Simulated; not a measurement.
System: rock-salt CdO. Method: r²SCAN (plane waves, PAW).

Run with plane-wave cutoff 560 eV, 12×12×12 k mesh, Fermi–Dirac smearing 0.01 eV, scalar-relativistic PAW data made under PBE.

Properties against volume:

```
V (Å³/atom)  P (GPa)  smallest gap on the k mesh (eV)
-----------  -------  -------------------------------
12.244         10.64                            0.230
12.505          6.68                            0.183
12.765          3.15                            0.138
13.026          0.00                            0.095
13.286         -2.81                            0.053
13.547         -5.31                            0.012
13.807         -7.54                            0.000
```

Measured, for comparison: band gap 0.84 eV (100 K, not corrected to a static lattice, lower of two indirect gaps; as tabulated in Menéndez-Proupin et al. (2004), arXiv:cond-mat/0405700).

Spin–orbit coupling is not included; it can close a gap this small.
